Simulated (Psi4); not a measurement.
# O3 (ozone) at B3LYP/cc-pVDZ (density fitting, sweep point 8)

Aim: energy and forces of O3 (ozone). 

The results are computed with Psi4 1.11.

3 further runs of the same task are left out: 1 that didn't finish, 2 set aside as unsound or not needed.

**What is known from experiment.**

Q: Where does the antisymmetric stretch lie?
A: Infrared absorption in solid neon puts ν₃ at 1039 cm⁻¹ at 6.3 K [2] and at 1040.0 cm⁻¹ at 6.5 K [3]. Ozone formed when fragments of H₂O were deposited on a substrate at 10 K absorbs at 1040 cm⁻¹ [1]. These values agree within 1 cm⁻¹, although the surroundings differ.

Q: And the symmetric stretch?
A: A weak band at 1107 cm⁻¹, seen in neon at 6.3 K after laser vaporization of amorphous Mg₂SiO₄, is assigned to ν₁; the ν₁ + ν₃ combination was not seen [2].

Q: Can these bands be compared with harmonic frequencies?
A: Not directly. They are anharmonic fundamentals, and the harmonic values lie higher, by some 50 cm⁻¹ for ν₃ and 30 cm⁻¹ for ν₁.

Q: What are the rotational constants?
A: For gaseous ¹⁷O₃, high-resolution infrared spectra give A = 3.2955, B = 0.4154 and C = 0.3682 cm⁻¹ [4]. For ¹⁶O₃ the same paper quotes 3.5000, 0.4413 and 0.3909 cm⁻¹ from earlier work [4]. Both sets belong to the (001) state, with one quantum in ν₃, and so describe neither the ground state nor the equilibrium geometry. The heavier isotope accounts for the smaller constants of ¹⁷O₃.

Q: Where is the strong ultraviolet absorption?
A: The Hartley band was found at 257 nm in ozone ice, made at 22 K by irradiating a 1:1 mixture of solid O₂ and N₂ with 1 keV electrons [5]. This is a value for a molecular solid, not for the free molecule.

Sources

[1] "Water Formation through a Quantum Tunneling Surface Reaction, OH + H2, at 10 K" (2012, arXiv:1202.1035)
[2] "Cold condensation of dust in the ISM" (2015, arXiv:1502.00388)
[3] "Separate silicate and carbonaceous solids formed from mixed atomic and molecular species diffusing in neon ice" (2020, arXiv:2002.10728)
[4] "High Resolution Infrared Spectroscopy in Support of Ozone Atmospheric Monitoring and Validation of the Potential Energy Function" (2022, doi:10.3390/molecules27030911)
[5] "Vacuum ultraviolet photoabsorption spectroscopy of space-related ices: 1 keV electron irradiation of nitrogen- and oxygen-rich ices" (2020, arXiv:2008.01783)

The runs below aren't set against these values.

### 1 The structure to begin with

The species is O3 (3 atoms), meant as a singlet with charge 0. As SMILES, `O=[O+][O-]`. Geometry: relaxed at PBE0-D4/def2-TZVP.

Bond lengths: O1–O2 1.238 Å, O2–O3 1.238 Å. Angles: O1–O2–O3 118.4°.

### 2 Energy and gradient at B3LYP/cc-pVDZ (density fitting, sweep point 8)

o3.in

```
memory 1.6 GB

molecule molecule1 {
  O      0.848700    -0.535900     0.409500
  O     -0.228900    -0.317600    -0.159400
  O     -0.619800     0.853500    -0.250100
  symmetry c1
}

set basis cc-pVDZ
set reference rks
set scf_type df
set level_shift 0.5

gradient("b3lyp")
```

Run with:

```
$ psi4 o3.in o3.out -n 1
```

o3.out:

```text
[...]
  Running in c1 symmetry.
[...]
  Nuclear repulsion =   70.641648328371076
[...]
  Multiplicity = 1
[...]
  Nalpha       = 12
  Nbeta        = 12
[...]
    Number of basis functions: 42
[...]
   @DF-RKS iter   1:  -225.28134508366401   -6.72366e-02   1.55269e-02 ADIIS/DIIS/SHIFT
[...]
   @DF-RKS iter  11:  -225.42497926369947   -4.54747e-13   3.28914e-09 DIIS
[...]
    Orbital Energies [Eh]
    ---------------------
    Doubly Occupied:
       1A    -19.432709     2A    -19.248167     3A    -19.248105
       4A     -1.393108     5A     -1.114309     6A     -0.769693
       7A     -0.611786     8A     -0.596497     9A     -0.588412
      10A     -0.359383    11A     -0.341073    12A     -0.327240
[...]
  @DF-RKS Final Energy:  -225.42497926369947
   => Energetics <=
    Nuclear Repulsion Energy =             70.6416483283710761
    One-Electron Energy =                -449.2084371317819205
    Two-Electron Energy =                 173.8417855552988556
    DFT Exchange-Correlation Energy =     -20.6999760155874597
    Empirical Dispersion Energy =           0.0000000000000000
    VV10 Nonlocal Energy =                  0.0000000000000000
    Total Energy =                       -225.4249792636994698
[...]
 Multipole Moments:
 ------------------------------------------------------------------------------------
     Multipole            Electronic (a.u.)      Nuclear  (a.u.)        Total (a.u.)
 ------------------------------------------------------------------------------------
 L = 1.  Multiply by 2.5417464519 to convert [e a0] to [Debye]
 Dipole X            :         -0.1631743            0.0000000           -0.1631743
 Dipole Y            :         -0.1876296            0.0000000           -0.1876296
 Dipole Z            :         -0.0000000            0.0000000           -0.0000000
 Magnitude           :                                                    0.2486579
[...]
  -Total Gradient:
     Atom            X                  Y                   Z
    ------   -----------------  -----------------  -----------------
       1       -0.025933557535     0.004784083026     0.000000000000
       2        0.017592522929     0.020239517409    -0.000000000000
       3        0.008340395135    -0.025024334614    -0.000000000000
[...]
```

Run time: 2.3 s. Hardware: 1 thread of Intel Xeon 6975P-C (Granite Rapids), shared host; peak memory 0.28 GiB.

### 3 Results

Level: B3LYP/cc-pVDZ (density fitting, sweep point 8).

```
                quantity          value
            total energy  -225.42498 Eh
           dipole moment         0.63 D
             HOMO energy       -8.90 eV
             LUMO energy       -4.69 eV
           HOMO–LUMO gap        4.21 eV
largest force on an atom     1.379 eV/Å
```

The largest force is 1.38 eV/Å: the shape isn't a stationary point for this species at this level.
